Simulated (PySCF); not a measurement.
## Working out the ionisation energy of Al

Al [Ne] 3s2 3p1 (2P) → Al⁺ [Ne] 3s2 (1S). Calculation: PySCF 2.14, in aug-cc-pVDZ-DK; the spin-free X2C one-electron Hamiltonian (Gaussian nucleus). Frozen: [Ne]. Energies in hartree (1 hartree = 27.21139 eV):

```json
{"part": "UHF", "Al (lower)": "-242.309082", "Al⁺ (upper)": "-242.103803"}
{"part": "CCSD correlation", "Al (lower)": "-0.047669", "Al⁺ (upper)": "-0.038526"}
{"part": "(T)", "Al (lower)": "-0.000782", "Al⁺ (upper)": "0.000000"}
```

Problem. What does Hartree-Fock give?

Solution. (-242.103803) − (-242.309082) = 0.205279 hartree = 5.586 eV.

Problem. What do CCSD and CCSD(T) give?

Solution. The CCSD correlation energies differ by 0.009143 hartree = 0.249 eV and the triples by 0.000782 hartree = 0.021 eV, so CCSD gives 5.835 eV and CCSD(T) 5.856 eV.

Measured between the centres of the two terms (NIST): 5.977 eV, so CCSD(T) (valence) is off by -0.121 eV.

A double-zeta basis recovers only part of the correlation energy.

What remains against the reference includes basis incompleteness, the frozen core and higher excitations.
